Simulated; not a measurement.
**Si2H3 (doublet): one geometry, many settings at a displaced geometry (v1)**

Aim: run Si2H3 (doublet) at one geometry under a spread of methods and options, and see what each costs and gives.

Method: the settings change from run to run; program: unnamed code, Gaussian basis.

20 further runs of the same task are left out: 9 that didn't finish, 11 set aside as unsound or not needed.

### Step 1. What is computed

The geometry is a PBE0/def2-TZVP stationary point (not a proven minimum) with its atoms shifted at random (size 0.040 Å).

5 atoms, charge 0, spin multiplicity 2.

Atoms are counted from 1 here; the program's logs count them from 0.

Bond lengths: Si1–Si2 2.379 Å, Si1–H3 1.522 Å, Si1–H4 1.552 Å, Si1–H5 1.427 Å. Angles: Si2–Si1–H3 114.3°, Si2–Si1–H4 98.1°, Si2–Si1–H5 114.3°, H3–Si1–H4 110.5°, H3–Si1–H5 113.3°, H4–Si1–H5 104.7°.

As a file:

```csv
atom,x (Å),y (Å),z (Å)
Si1,0.0073,0.0073,1.1044
Si2,0.0085,-0.0088,-1.2747
H3,0.6180,1.2567,1.7223
H4,-1.5297,-0.0123,1.3224
H5,0.4729,-1.2023,1.7006
```

### Step 2. CCSD on UHF/STO-3G

in.yaml

```yaml
crystal:
  periodic: [false, false, false]
  atoms:
    - {symbol: Si, position_ang: [0.007278, 0.007318, 1.104419]}
    - {symbol: Si, position_ang: [0.008469, -0.008825, -1.274721]}
    - {symbol: H, position_ang: [0.618024, 1.256678, 1.722316]}
    - {symbol: H, position_ang: [-1.529657, -0.012334, 1.322379]}
    - {symbol: H, position_ang: [0.472870, -1.202339, 1.700629]}
basis:
  gaussian: {orbitals: STO-3G}
magnetization: {spin_polarized: true, initial_magnetization: 1}
correlation: {method: ccsd, electrons: outside_noble_gas, diis_vectors: 4}
output: {forces: true}
```

Started as:

```sh
$ dft run in.yaml --threads 1 --pin off --events-out ev --progress --plain --max-ram 2393MiB
```

What it wrote, shortened:

```text
Functional definition: HF
  name "HF"
  cite "Fock, Z. Phys. 61, 126 (1930) doi:10.1007/BF01340294"
  parent pbe
[...]
226 factors; integrals over basis functions are off by at most 3.5e-5 eV
[...]
mean field -15587.61788367 eV, -572.8343915582 hartree, gradient 1.3e-6 eV, S^2 0.754434; 12 other end points of the search recorded, 0 dependent functions left out
determinant -15587.61788367 eV, -572.8343915582 hartree, with singles and doubles -15590.03420276 eV, -572.9231896469 hartree
determinant -15587.54696837 eV, -572.8317854687 hartree, with singles and doubles -15589.96259731 eV, -572.9205581949 hartree
determinant -15585.07863284 eV, -572.7410758111 hartree, with singles and doubles -15587.74141800 eV, -572.8389313609 hartree
determinant -15584.84387655 eV, -572.7324486767 hartree, with singles and doubles -15587.95102103 eV, -572.8466341302 hartree
determinant -15584.84210376 eV, -572.7323835276 hartree, with singles and doubles -15588.17208962 eV, -572.8547582510 hartree
determinant -15587.61788367 eV, -572.8343915582 hartree, with singles and doubles -15590.03420063 eV, -572.9231895686 hartree
determinant -15587.54696837 eV, -572.8317854687 hartree, with singles and doubles -15589.96261711 eV, -572.9205589226 hartree
10 core orbitals not correlated: weight in the atoms' cores, before any rotation towards them, 1.000 or more for the frozen orbitals, at most 0.000 for the correlated occupied ones
reference -15587.61788367 eV, -572.8343915582 hartree; 6, 5 occupied and 5, 6 virtual orbitals, 226 factors
second order -1.58374957 eV of doubles, -0.00000000 eV of singles
cycle   1  -2.41631784 eV  change   -8.8e-7 eV  update   5.8e-6
[...]
cycle  11  -2.41631840 eV  change    1.9e-8 eV  update   3.2e-8
[...]
Total energy: -15590.03420207 eV, -572.9231896215 hartree
Atom 0 at     0.007278     0.007318     1.104419 Å, force    -1.965123     1.504644    -1.389933 eV/Å
Atom 1 at     0.008469    -0.008825    -1.274721 Å, force     0.186724     0.010681     0.857310 eV/Å
Atom 2 at     0.618024     1.256678     1.722316 Å, force    -0.664026    -1.422713    -0.249517 eV/Å
Atom 3 at    -1.529657    -0.012334     1.322379 Å, force     2.011845     0.240192     0.185821 eV/Å
Atom 4 at     0.472870    -1.202339     1.700629 Å, force     0.430580    -0.332804     0.596319 eV/Å
Dipole moment:     0.078207     0.005005    -0.218217 e Å
```

Run time: 0.87 s. Hardware: 1 thread of Arm Neoverse V2, shared host.

From the report: ⟨S²⟩ of the determinant 0.754 (pure doublet: 0.75); correlation -2.4163 eV; T1 0.007; largest double amplitude 0.10.

### Step 3. NEVPT2(7,5)/cc-pVDZ

in.yaml: that of step 2 with these lines changed.

```diff
@@ -9,5 +9,4 @@
 basis:
-  gaussian: {orbitals: STO-3G}
-magnetization: {spin_polarized: true, initial_magnetization: 1}
-correlation: {method: ccsd, electrons: outside_noble_gas, diis_vectors: 4}
-output: {forces: true}
+  gaussian: {orbitals: cc-pVDZ}
+magnetization: {spin_polarized: false, initial_magnetization: 1}
+correlation: {method: sc_nevpt2, electrons: outside_noble_gas, active_space: {window: {electrons: 7, orbitals: 5}}}
```

Launched as before.

What it wrote, shortened:

```text
Functional definition: HF
  name "HF"
  cite "Fock, Z. Phys. 61, 126 (1930) doi:10.1007/BF01340294"
  parent pbe
[...]
496 factors; integrals over basis functions are off by at most 1.1e-3 eV
[...]
mean field -15769.53662250 eV, -579.5197819011 hartree, gradient 2.5e-6 eV, S^2 0.750000; 4 other end points of the search recorded, 0 dependent functions left out
reference -15769.53662250 eV, -579.5197819011 hartree; 16, 15 occupied and 35, 36 virtual orbitals, 496 factors
state -15770.00806030 eV, -579.5371069208 hartree
state -15770.00806030 eV, -579.5371069208 hartree; corrected -15773.95425271 eV, -579.6821268170 hartree
state -15769.90203165 eV, -579.5332104397 hartree
state -15769.90203165 eV, -579.5332104397 hartree; corrected -15773.84522961 eV, -579.6781202920 hartree
state -15770.00806030 eV, -579.5371069208 hartree; corrected -15773.95425271 eV, -579.6821268170 hartree
state -15769.92747737 eV, -579.5341455524 hartree
state -15769.92747737 eV, -579.5341455524 hartree; corrected -15773.86050566 eV, -579.6786816764 hartree
state -15770.00806030 eV, -579.5371069208 hartree; corrected -15773.95425271 eV, -579.6821268170 hartree
state -15769.93490766 eV, -579.5344186107 hartree
state -15769.93490766 eV, -579.5344186107 hartree; corrected -15773.91688249 eV, -579.6807534866 hartree
state -15770.00806030 eV, -579.5371069208 hartree; corrected -15773.95425271 eV, -579.6821268170 hartree
state -15769.88824552 eV, -579.5327038087 hartree
state -15769.88824552 eV, -579.5327038087 hartree; corrected -15773.82520798 eV, -579.6773845107 hartree
state -15770.00806030 eV, -579.5371069208 hartree; corrected -15773.95425271 eV, -579.6821268170 hartree
[...]
WARN: 1 active orbitals are nearly empty or full. The corrections depend on them more than the energy does, and are more stable in an active space without them
Total energy: -15773.95425271 eV, -579.6821268170 hartree
```

Wall time 7 s (1 thread of Arm Neoverse V2, shared host).

From the report: 50 determinants; active occupations 2.00, 2.00, 1.93, 1.00, 0.07. The report marks this result as in doubt.

### Step 4. BCCD on ROHF/cc-pVDZ

in.yaml: that of step 3 with these lines changed.

```diff
@@ -11,2 +11,3 @@
 magnetization: {spin_polarized: false, initial_magnetization: 1}
-correlation: {method: sc_nevpt2, electrons: outside_noble_gas, active_space: {window: {electrons: 7, orbitals: 5}}}
+correlation: {method: bccd, electrons: outside_noble_gas}
+output: {forces: true}
```

Same command.

What it wrote, shortened:

```text
Functional definition: HF
  name "HF"
  cite "Fock, Z. Phys. 61, 126 (1930) doi:10.1007/BF01340294"
  parent pbe
[...]
496 factors; integrals over basis functions are off by at most 1.1e-3 eV
[...]
mean field -15769.53662250 eV, -579.5197819011 hartree, gradient 2.5e-6 eV, S^2 0.750000; 8 other end points of the search recorded, 0 dependent functions left out
[...]
determinant -15769.53662250 eV, -579.5197819011 hartree, with singles and doubles -15775.32413931 eV, -579.7324692209 hartree
determinant -15769.41133951 eV, -579.5151778361 hartree, with singles and doubles -15775.19845392 eV, -579.7278503680 hartree
determinant -15767.00396050 eV, -579.4267082893 hartree, with singles and doubles -15772.88554281 eV, -579.6428524524 hartree
determinant -15766.74082389 eV, -579.4170381972 hartree, with singles and doubles -15772.62637813 eV, -579.6333283262 hartree
[...]
reference -15769.53662250 eV, -579.5197819011 hartree; 6, 5 occupied and 35, 36 virtual orbitals, 496 factors
second order -4.51419174 eV of doubles, -0.06107171 eV of singles
cycle   1  -5.78505207 eV  change    2.4e-3 eV  update   4.0e-3
[...]
cycle  27  -5.78310999 eV  change   -1.4e-8 eV  update   5.3e-8
[...]
Total energy: -15775.31973249 eV, -579.7323072733 hartree
Atom 0 at     0.007278     0.007318     1.104419 Å, force    -1.140859     1.322969    -0.350615 eV/Å
Atom 1 at     0.008469    -0.008825    -1.274721 Å, force     0.010521     0.006992    -0.349500 eV/Å
Atom 2 at     0.618024     1.256678     1.722316 Å, force    -0.214537    -0.476053    -0.006756 eV/Å
Atom 3 at    -1.529657    -0.012334     1.322379 Å, force     0.711015     0.180081    -0.025329 eV/Å
Atom 4 at     0.472870    -1.202339     1.700629 Å, force     0.633860    -1.033989     0.732200 eV/Å
Dipole moment:     0.086599    -0.005705    -0.004701 e Å
```

It took 10 s on 1 thread of Arm Neoverse V2, shared host.

From the report: correlation -5.7831 eV; largest double amplitude 0.07.

### Step 5. CASSCF(9,5)/def2-SVP

in.yaml: that of step 4 with these lines changed.

```diff
@@ -9,5 +9,5 @@
 basis:
-  gaussian: {orbitals: cc-pVDZ}
+  gaussian: {orbitals: def2-SVP}
 magnetization: {spin_polarized: false, initial_magnetization: 1}
-correlation: {method: bccd, electrons: outside_noble_gas}
-output: {forces: true}
+correlation: {active_space: {window: {electrons: 9, orbitals: 5}, states: [{multiplicity: 2, weights: [0.5, 1]}], root: 0}}
+scf: {lower_state_search: light}
```

The command is unchanged.

What it wrote:

```text
Functional definition: HF
  name "HF"
  cite "Fock, Z. Phys. 61, 126 (1930) doi:10.1007/BF01340294"
  parent pbe
  exchange = exact_x
  correlation = 0
832 factors; integrals over basis functions are off by at most 2.2e-7 eV
mean field evaluation 1: about -15763.5737 eV, gradient 1.0e1 eV
mean field evaluation 2: about -15763.5741 eV, gradient 1.0e1 eV
mean field evaluation 4: about -15764.4648 eV, gradient 8.9e-1 eV
mean field evaluation 8: about -15764.4717 eV, gradient 1.0e-3 eV
mean field evaluation 16: about -15764.4056 eV, gradient 1.0e0 eV
mean field -15764.47168630 eV, -579.3336489290 hartree, gradient 1.1e-6 eV, S^2 0.750000; 4 other end points of the search recorded, 0 dependent functions left out
reference -15764.47168630 eV, -579.3336489290 hartree; 16, 15 occupied and 35, 36 virtual orbitals, 832 factors
state -15764.41801901 eV, -579.3316766924 hartree
state -15761.89954763 eV, -579.2391245762 hartree
Total energy: -15764.41801901 eV, -579.3316766924 hartree
```

Run time: 1.9 s. Hardware: 1 thread of Arm Neoverse V2, shared host.

From the report: 5 determinants; active occupations (of the averaged states) 2.00, 2.00, 2.00, 1.67, 1.33.

### Step 6. BCCD(T) on ROHF/def2-SVP

in.yaml: that of step 5 with these lines changed.

```diff
@@ -11,3 +11,2 @@
 magnetization: {spin_polarized: false, initial_magnetization: 1}
-correlation: {active_space: {window: {electrons: 9, orbitals: 5}, states: [{multiplicity: 2, weights: [0.5, 1]}], root: 0}}
-scf: {lower_state_search: light}
+correlation: {method: bccd_t, electrons: valence}
```

The command is unchanged.

What it wrote, shortened:

```text
Functional definition: HF
  name "HF"
  cite "Fock, Z. Phys. 61, 126 (1930) doi:10.1007/BF01340294"
  parent pbe
[...]
488 factors; integrals over basis functions are off by at most 1.0e-3 eV
[...]
mean field -15764.47165868 eV, -579.3336479137 hartree, gradient 1.1e-6 eV, S^2 0.750000; 10 other end points of the search recorded, 0 dependent functions left out
[...]
determinant -15764.47165868 eV, -579.3336479137 hartree, with singles and doubles -15770.15669585 eV, -579.5425691765 hartree
determinant -15764.34739002 eV, -579.3290811246 hartree, with singles and doubles -15770.03177964 eV, -579.5379785904 hartree
determinant -15761.91464574 eV, -579.2396794214 hartree, with singles and doubles -15767.67231576 eV, -579.4512698919 hartree
determinant -15761.64753170 eV, -579.2298631616 hartree, with singles and doubles -15767.42318650 eV, -579.4421145606 hartree
determinant -15764.47165868 eV, -579.3336479137 hartree, with singles and doubles -15770.15662853 eV, -579.5425667026 hartree
determinant -15764.34739002 eV, -579.3290811246 hartree, with singles and doubles -15770.03171422 eV, -579.5379761862 hartree
[...]
10 core orbitals not correlated: weight in the atoms' cores, before any rotation towards them, 1.000 or more for the frozen orbitals, at most 0.000 for the correlated occupied ones
reference -15764.47165868 eV, -579.3336479137 hartree; 6, 5 occupied and 35, 36 virtual orbitals, 488 factors
second order -4.45141291 eV of doubles, -0.05752807 eV of singles
cycle   1  -5.68270255 eV  change    2.3e-3 eV  update   4.4e-3
[...]
cycle  10  -5.68051367 eV  change    4.4e-6 eV  update   1.2e-5
perturbative correction -0.15668446 eV, -0.0057580476 hartree
Total energy: -15770.30885680 eV, -579.5481609883 hartree
```

Run time: 6 s. Hardware: 1 thread of Arm Neoverse V2, shared host.

From the report: correlation -5.8372 eV; largest double amplitude 0.07.

### Step 7. All runs side by side

Where basis and cores are those of an earlier UCCSDT(Q)/cc-pVDZ run (-15775.5203 eV), and the state is the same kind, the miss against it is given. † marks a result that the program doubts.

```csv
level,correlated,functions,energy (eV),from UCCSDT(Q) (meV),time
CCSD on UHF/STO-3G,outside noble gas,21,-15590.0342,,0.87 s
"NEVPT2(7,5)/cc-pVDZ †",outside noble gas,51,-15773.9543,1566.0,7 s
BCCD on ROHF/cc-pVDZ,outside noble gas,51,-15775.3197,200.6,10 s
"CASSCF(9,5)/def2-SVP (lowest root of an average)",,51,-15764.4180,,1.9 s
BCCD(T) on ROHF/def2-SVP,valence,51,-15770.3089,,6 s
```

### Step 8. Summary of results

| quantity | value |
| --- | --- |
| runs | 5 |
| quickest | CCSD on UHF/STO-3G, 0.87 s |
| slowest | BCCD on ROHF/cc-pVDZ, 10 s |

What this shows: Total energies in different bases, with other cores or another treatment of relativity can't be set against each other. BCCD on ROHF/cc-pVDZ took 12 times as long as CCSD on UHF/STO-3G; the jobs differ in more than the method. Among the correlated runs with a miss given, it spans +201 to +1566 meV.
